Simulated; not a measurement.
According to DFT-r²SCAN+D4 with PAW potentials, Bi$_{2}$Se$_{3}$ in the trigonal phase (R-3m; Bi on 6c, Se on 3a, Se on 6c) relaxes to a = 4.149 Å, c = 29.479 Å. Bi has 6 nearest neighbours from 2.85 Å (octahedral); Se on 3a has 6 nearest neighbours from 3.08 Å (octahedral); Se on 6c has 3 nearest neighbours from 2.85 Å (trigonal pyramidal). Its formation energy from the elements is -0.44 eV/atom, with no fitted shifts.

The Kohn–Sham gap is 0.68 eV (direct). The valence maximum lies at Γ and the conduction minimum at Γ. Electrons at the band edge weigh 0.11, 0.11, 0.56 mₑ (principal values). The hole mass is 0.30, 0.30, 0.44 mₑ (principal values).

An equation-of-state fit gives a bulk modulus of 25.7 GPa. Bader charges are Bi +1.11, Se -0.90 to -0.66 e.

Measured, for comparison: gap (eV) 0.30 [temperature not stated; as given in Sudong Park, Byungki Ryu, Journal of the Korean Physical Society (2016), arXiv:1610.06451] against 0.68 (no spin–orbit coupling); a (Å) 4.143 [temperature not stated; as given in Xin Luo, Michael B. Sullivan, Su Ying Quek, Physical Review B (2012), arXiv:1308.1523] against 4.149; c (Å) 28.636 [temperature not stated; as given in Xin Luo, Michael B. Sullivan, Su Ying Quek, Physical Review B (2012), arXiv:1308.1523] against 29.479. The calculation is for a static lattice.

The r²SCAN+D4 relaxation kept the symmetry of its start. The references are the lowest solids computed at this level, not always the standard phases. Scalar-relativistic: spin–orbit coupling is off unless named, which matters more the heavier the elements.

Potentials: the later of the program's two PAW sets.
